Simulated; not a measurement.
# Computed properties of GeS

GeS:
```
CELL_PARAMETERS angstrom
      8.33496     0.00000     0.00000
      0.00000     3.58876     0.00000
      0.00000     0.00000     5.85307
ATOMIC_POSITIONS crystal
  Ge 0.51646 0.25000 0.75516
  Ge 0.01646 0.25000 0.74484
  Ge 0.48354 0.75000 0.24484
  Ge 0.98354 0.75000 0.25516
  S  0.83109 0.25000 0.08116
  S  0.33109 0.25000 0.41884
  S  0.16891 0.75000 0.91884
  S  0.66891 0.75000 0.58116
```

Space group Pnma (No. 62); conventional cell a = 8.335 Å, b = 3.589 Å, c = 5.853 Å, α = 90.00°, β = 90.00°, γ = 90.00°.

Method: the unnamed program at the r²SCAN level (PAW). The cell and atoms are relaxed at this level. Other levels are named where they apply.

**Cell and energy**

Volume per atom: 21.88 Å³
Density: 3.97 g/cm³
Formation energy from the elements (no fitted shifts): -0.22 eV/atom

**Electronic structure**

- Band gap = 0.93 eV (indirect)
- Valence-band maximum = at Γ
- Conduction-band minimum = on the Γ–Z line, 72 % of the way from Γ (k = 0.000, 0.000, 0.362 in fractions of the reciprocal vectors) (2 equivalent valleys)
- Smallest direct gap on the standard path = 1.42 eV
- Electron effective mass = 0.15, 0.19, 0.72 mₑ (principal values)
- Electron effective mass with spin–orbit coupling = 0.15, 0.19, 0.72 mₑ (principal values)
- Hole effective mass = 0.37, 1.5, 6.3 mₑ (principal values)
- Hole effective mass with spin–orbit coupling = 0.37, 1.5, 6.3 mₑ (principal values)
- HSE06 gap on the r²SCAN cell = 1.27 eV
- Gap with spin–orbit coupling = 0.92 eV
- Z2 indices of the occupied bands with spin–orbit coupling = 0;(000)

**Mechanics**

- Bulk modulus (Birch–Murnaghan fit) = 19.8 GPa
- Pressure derivative B′ = 9.1
- Elastic constants (relaxed ions, GPa) = C11 = 32.0, C22 = 88.0, C33 = 31.2, C12 = 19.8, C13 = 7.9, C23 = 19.7, C44 = 26.9, C55 = 11.7, C66 = 21.9
- Mechanical stability = stable (all eigenvalues of C positive)
- Hill bulk and shear moduli = 23.6 and 17.5 GPa
- Young's modulus = 42.0 GPa
- Poisson's ratio = 0.20
- Debye temperature from the elastic constants = 247 K

**Phonons**

- Highest zone-centre frequency (without LO–TO term) = 9.58 THz
- Zone-centre stability = no imaginary mode at Γ

**Charges**

Bader charges: Ge +0.87, S -0.87 e

Measured values beside these (the calculation is for a static lattice, so differences also hold thermal and zero-point effects unless the basis says static lattice):

```tsv
quantity	measured	r²SCAN	basis and source
gap (eV)	1.65	0.93 (0.92 with spin–orbit coupling); HSE06 1.27	room temperature; as given in M. J. van Setten, M. Giantomassi, X. Gonze et al., Physical review. B. (2017), arXiv:1709.07349
```

The r²SCAN relaxation kept the symmetry of its start. The volume moved by 57 % from the start of the relaxation. The references are the lowest solids computed at this level, not always the standard phases. Spin–orbit coupling is left out wherever it is not named.

Potentials: the later of the program's two PAW sets.
